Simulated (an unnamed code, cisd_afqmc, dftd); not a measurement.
Species: H$_{2}$S, charge 0, singlet. H2S (sulfane, SMILES S).
B3LYP-D3(BJ)/def2-TZVP minimum from the unnamed code:
```
S
H 1 1.3426
H 1 1.3426 2 92.55
```

Quantity: enthalpy of formation at 298 K (by atomisation, with harmonic B3LYP-D3(BJ) thermal terms and the atoms' measured values of the G2/97 table; no spin-orbit terms), in kcal/mol. Open shells are spin-unrestricted; no spin-orbit coupling. Cores are frozen in correlated methods. Rows without X2C or -DK are non-relativistic. AFQMC is phaseless with a CISD trial state; ± is one standard error, without the phaseless bias. Outlying blocks are dropped, and bars are widened where a walk drifts. Over all cases where full CI ran beside it in this data, AFQMC minus full CI had a median of +0.1 mEh and passed +0.4 mEh in a tenth of the cases. CBS(X,Y): correlation extrapolated as X^-3, Hartree-Fock from the larger set (Q,5: extrapolated as (X+1)exp(-9√X)). A bracket is a step between two methods taken in the basis named. Functionals run without relativity, which enters their misses. 'core' is core correlation in cc-pwCVTZ (1s frozen past Ne), 'X2C' scalar relativity in cc-pVTZ-DK, both at CCSD(T). Where a partner has so few electrons that a lower coupled-cluster level is exact, that level stands in.

Measured: -4.9 kcal/mol, -20.5 kJ/mol (G2/97 table in ASE (Curtiss et al.)); atomic spin-orbit terms, which the calculations lack, would raise the computed values.

| level | program | enthalpy of formation at 298 K (kcal/mol) | error against that value |
|---|---|---|---|
| HF/CBS(cc-pV(Q+d)Z,cc-pV(5+d)Z) | unnamed code | 48.0 | 52.9 |
| PBE-D3(BJ)/def2-TZVPD | unnamed code + dftd3 | -4.8 | 0.1 |
| PBE-D4/def2-TZVPD | unnamed code + dftd4 | -4.6 | 0.3 |
| CAM-B3LYP/def2-TZVPD | unnamed code | -4.0 | 0.9 |
| CCSD/CBS(cc-pV(T+d)Z,cc-pV(Q+d)Z) | unnamed code | -3.9 | 1.0 |
| CCSD(T)/cc-pV(T+d)Z | unnamed code | -0.6 | 4.3 |
| CCSD(T)/cc-pV(Q+d)Z | unnamed code | -4.0 | 0.9 |
| CCSDT(Q)/cc-pV(D+d)Z | unnamed code | 8.5 | 13.4 |
| CCSDT(Q)/cc-pV(Q+d)Z | unnamed code | -4.1 | 0.8 |
| AFQMC/CISD/cc-pV(D+d)Z | cisd_afqmc | 8.4 ± 0.2 | 13.3 |
| AFQMC/CISD/cc-pV(T+d)Z | cisd_afqmc | -0.7 ± 0.2 | 4.2 |
| CCSD(T)/CBS(cc-pV(Q+d)Z,cc-pV(5+d)Z) + [AFQMC/CISD - CCSD(T)]/cc-pV(T+d)Z + core + X2C | unnamed code + cisd_afqmc | -6.0 ± 0.2 | -1.1 |
| CCSD(T)/CBS(cc-pV(Q+d)Z,cc-pV(5+d)Z) + [CCSDT(Q) - CCSD(T)]/cc-pV(5+d)Z + [CCSDTQ - CCSDT(Q)]/cc-pV(T+d)Z + core + X2C | unnamed code | -6.0 | -1.1 |
